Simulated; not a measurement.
# Excited configurations of P³⁺

Aim: excitation energies and quantum defects of the outer electron of P³⁺, by total-energy differences.

Program: a radial shooting solver on a logarithmic mesh, Libxc functionals. Level of theory: scalar-relativistic Kohn-Sham, PBE, spin-unpolarised, spherical densities, finite nucleus. These are calculated values, not measurements, unless marked.

## Step 1: The atom as given

```
element            : phosphorus (Z = 15)
charge             : +3
electrons          : 12
configuration      : [Ne] 3s2
nuclear rms radius : 3.1889 fm
```

Outer shells as boxes (Hund's rule):

P³⁺
```
[Ne] core
3s [↑↓]
```

## Step 2: Ground configuration: [Ne] 3s2

The run's settings:

```text
Z 15
configuration [Ne] 3s2
relativity scalar-relativistic
functional pbe,pbe
spin unpolarised
nucleus finite rms 3.1889 fm
c 137.035999084
```

## Step 3: The ion: [Ne] 3s1

Settings, as their differences from step 2:

```diff
@@ -1,3 +1,3 @@
 Z 15
-configuration [Ne] 3s2
+configuration [Ne] 3s1
 relativity scalar-relativistic
```

## Step 4: Outer electron in 4p: [Ne] 3s1 4p1

Settings, as their differences from step 3:

```diff
@@ -1,3 +1,3 @@
 Z 15
-configuration [Ne] 3s1
+configuration [Ne] 3s1 4p1
 relativity scalar-relativistic
```

## Step 5: Outer electron in 4f: [Ne] 3s1 4f1

Settings, as their differences from step 4:

```diff
@@ -1,3 +1,3 @@
 Z 15
-configuration [Ne] 3s1 4p1
+configuration [Ne] 3s1 4f1
 relativity scalar-relativistic
```

## Step 6: Outer electron in 5p: [Ne] 3s1 5p1

Settings, as their differences from step 5:

```diff
@@ -1,3 +1,3 @@
 Z 15
-configuration [Ne] 3s1 4f1
+configuration [Ne] 3s1 5p1
 relativity scalar-relativistic
```

## Step 7: Outer electron in 5f: [Ne] 3s1 5f1

Settings, as their differences from step 6:

```diff
@@ -1,3 +1,3 @@
 Z 15
-configuration [Ne] 3s1 5p1
+configuration [Ne] 3s1 5f1
 relativity scalar-relativistic
```

## Step 8: Outer electron in 6s: [Ne] 3s1 6s1

Settings, as their differences from step 7:

```diff
@@ -1,3 +1,3 @@
 Z 15
-configuration [Ne] 3s1 5f1
+configuration [Ne] 3s1 6s1
 relativity scalar-relativistic
```

## Step 9: Outer electron in 6p: [Ne] 3s1 6p1

Settings, as their differences from step 8:

```diff
@@ -1,3 +1,3 @@
 Z 15
-configuration [Ne] 3s1 6s1
+configuration [Ne] 3s1 6p1
 relativity scalar-relativistic
```

## Step 10: Outer electron in 6d: [Ne] 3s1 6d1

Settings, as their differences from step 9:

```diff
@@ -1,3 +1,3 @@
 Z 15
-configuration [Ne] 3s1 6p1
+configuration [Ne] 3s1 6d1
 relativity scalar-relativistic
```

## Step 11: Outer electron in 6f: [Ne] 3s1 6f1

Settings, as their differences from step 10:

```diff
@@ -1,3 +1,3 @@
 Z 15
-configuration [Ne] 3s1 6d1
+configuration [Ne] 3s1 6f1
 relativity scalar-relativistic
```

## Step 12: Outer electron in 7s: [Ne] 3s1 7s1

Settings, as their differences from step 11:

```diff
@@ -1,3 +1,3 @@
 Z 15
-configuration [Ne] 3s1 6f1
+configuration [Ne] 3s1 7s1
 relativity scalar-relativistic
```

## Step 13: Outer electron in 7p: [Ne] 3s1 7p1

Settings, as their differences from step 12:

```diff
@@ -1,3 +1,3 @@
 Z 15
-configuration [Ne] 3s1 7s1
+configuration [Ne] 3s1 7p1
 relativity scalar-relativistic
```

## Step 14: Outer electron in 7d: [Ne] 3s1 7d1

Settings, as their differences from step 13:

```diff
@@ -1,3 +1,3 @@
 Z 15
-configuration [Ne] 3s1 7p1
+configuration [Ne] 3s1 7d1
 relativity scalar-relativistic
```

## Step 15: Outer electron in 7f: [Ne] 3s1 7f1

Settings, as their differences from step 14:

```diff
@@ -1,3 +1,3 @@
 Z 15
-configuration [Ne] 3s1 7d1
+configuration [Ne] 3s1 7f1
 relativity scalar-relativistic
```

Before running it: what results should come out? Wanted: for each run, outer orbital; excitation; binding; n*; quantum defect; <r>.

**Answer**, as computed:

```csv
outer orbital,excitation (eV),binding (eV),n*,quantum defect,<r> (bohr)
4p,32.030,19.975,3.301,0.699,3.935
4f,38.124,13.882,3.960,0.040,4.351
5p,40.059,11.947,4.269,0.731,6.738
5f,42.826,9.179,4.870,0.130,7.527
6s,43.272,8.734,4.992,1.008,9.533
6p,44.052,7.954,5.232,0.768,10.24
6d,45.173,6.833,5.645,0.355,11.46
6f,45.560,6.446,5.811,0.189,11.43
7s,45.871,6.135,5.957,1.043,13.59
7p,46.332,5.673,6.194,0.806,14.47
7d,47.008,4.997,6.600,0.400,15.97
7f,47.246,4.760,6.763,0.237,16.06
```

What this shows: Binding is E(ion) − E, and n* = 4/√(2·binding) in atomic units. The Δ-SCF energy to the ion that was run is 52.006 eV (NIST's first ionisation energy, to the ion's ground state: 51.444 eV, measured). Mean quantum defects: p 0.75, f 0.15, s 1.03, d 0.38. They fall with l, since high-l orbitals stay out of the core. Self-interaction in the functional shifts them, so they are the method's values and not measured ones. Spin polarisation and multiplet splitting are left out, so open shells lie too high by an amount that depends on their filling.

**Sources of the measured values.**

From NIST: ionisation energy of P³⁺ 51.4439 eV.

Cost: 14 timed runs behind this took 0.05 to 0.07 s of wall time each (median 0.07 s), on one thread (processor not recorded).
